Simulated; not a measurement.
Q: GeO$_{2}$ (rutile, P4_2/mnm) is relaxed with PBE in a plane-wave PAW code. What lattice parameters of the conventional cell result?

A: a = 4.488 Å, c = 2.905 Å.

Q: Give the free coordinates with the occupied sites.

A: In one choice of origin and axes:

```
atom  site  symmetry       x       y       z
----  ----  --------  ------  ------  ------
Ge      2a      m.mm  0.0000  0.0000  0.0000
O       4f      m.2m  0.3071  0.3071  0.0000
```

Q: Is it a metal or does it have a gap at this level?

A: A gap of 1.22 eV, direct.

Measured, for comparison: gap (eV) 4.68 [direct (forbidden), UV absorption; temperature not stated; as given in Kelsey A. Mengle, Sieun Chae, Emmanouil Kioupakis, Journal of Applied Physics (2019), arXiv:1905.10301] against 1.22 (no spin–orbit coupling); a (Å) 4.397 [temperature not stated; as given in Shoichiro Saito, Tomoya Ono, Japanese Journal of Applied Physics (2011), arXiv:1008.4998] against 4.488; c (Å) 2.862 [room temperature; as given in Zenji Hiroi, Progress in Solid State Chemistry (2015), arXiv:1503.02262] against 2.905. The calculation is for a static lattice.

The cell was relaxed with PBE under the symmetry of its start. Spin–orbit coupling is left out wherever it is not named.

Potentials: the earlier of the program's two PAW sets.
